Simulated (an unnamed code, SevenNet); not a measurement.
## How well does each level of theory give the formation enthalpy of B20 (FeSi-type) FeSi?

Reference value: -0.400 ± 0.02 eV/atom (measured, 298 K, copied from a table, unchecked, no zero-point or thermal correction; as tabulated in Wang et al. (2021), doi:10.1038/s41598-021-94550-5).

```csv
level (code),value (eV/atom),difference (eV/atom)
SevenNet-l3i5,-0.555,-0.155
LDA (unnamed code),-0.707,-0.307
PBE (unnamed code),-0.511,-0.111
PBEsol (unnamed code),-0.643,-0.243
revPBE (unnamed code),-0.462,-0.062
PBE-D4 (unnamed code),-0.644,-0.244
PBEsol-D3(BJ) (unnamed code),-0.762,-0.362
rVV10 (unnamed code),-0.417,-0.017
r²SCAN-D4 (unnamed code),-0.324,+0.076
r²SCAN+rVV10 (unnamed code),-0.303,+0.097
HSE06 (unnamed code),-0.021,+0.379
PBE0 (unnamed code),-0.049,+0.351
```

Once the reference is moved by up to 0.100 eV/atom (a margin picked here for doubts on the reference and the settings, and for temperature and zero-point motion) and values within 0.010 eV/atom count as equal, the nearest can be rVV10 (-0.017 eV/atom), revPBE (-0.062 eV/atom), r²SCAN-D4 (+0.076 eV/atom), r²SCAN+rVV10 (+0.097 eV/atom) or PBE (-0.111 eV/atom). By the same margin the farthest can be HSE06 (+0.379 eV/atom) or PBEsol-D3(BJ) (-0.362 eV/atom). Within the reference's own bar: rVV10.

The reference isn't brought to a static lattice, while the calculations are for one, so the differences are not the levels' errors alone.  The elements are ferromagnetic bcc Fe and diamond Si. FeSi is taken as non-magnetic, as the real compound has no magnetic order. Hybrids may favour a magnetic state of FeSi, which would make their formation enthalpies more negative, so their differences here needn't be those of their own ground states. Each level is taken at its own relaxed cell. Cutoffs and k meshes differ between the levels. The unnamed code's density-functional and Hartree–Fock values are scalar-relativistic unless marked +SOC, with PAW data made under PBE.

Machine-learned potentials (SevenNet-l3i5) are trained on DFT data: a solid inside that data is no test of them.

Differences are worked out from the printed values.

The unnamed code is a first-principles code.
